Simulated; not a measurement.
Ti5Si3 in space group P6_3/mcm (No. 193; Ti on 4d, Ti on 6g, Si on 6g), r²SCAN in a plane-wave PAW code, all energies at zero smearing, with the estimated change up to a 700 eV cutoff added, with one set of potentials and settings (totals compare only within such a set). Cell of 16 atoms (10 Ti, 6 Si): -28891.148 eV.

```csv
element,reference phase,E (eV/atom)
Ti,"P6/mmm, 3 atoms in the cell",-2504.3896
Si,"Fd-3m, 2 atoms in the cell",-639.0667
```

Formation energy per atom, worked out: (-28891.148 − 10×(-2504.3896) − 6×(-639.0667))/16 = -0.803 eV/atom (-78 kJ per mol of atoms), at 0 K, without zero-point energy or fitted corrections.

Measured, for comparison: ΔH_f (eV/atom) -0.76 [room temperature; 298 K; as given in Amanda Wang, Ryan Kingsbury, Matthew McDermott et al., Scientific Reports (2021), doi:10.1038/s41598-021-94550-5] against -0.80. The calculation is for a static lattice.

The first step of the workflow began from a Materials Project structure, measured or hypothetical; the Crystallography Open Database files this formula in space group No. 193, but the cells were not matched. Whether it is the stable phase at ambient conditions was not checked. The r²SCAN relaxation kept the symmetry of its start; its stability against distortions is not shown here. No spin polarisation was allowed. The references are the lowest solids computed at this level, not always the standard phases.

Potentials: the later of the program's two PAW sets.
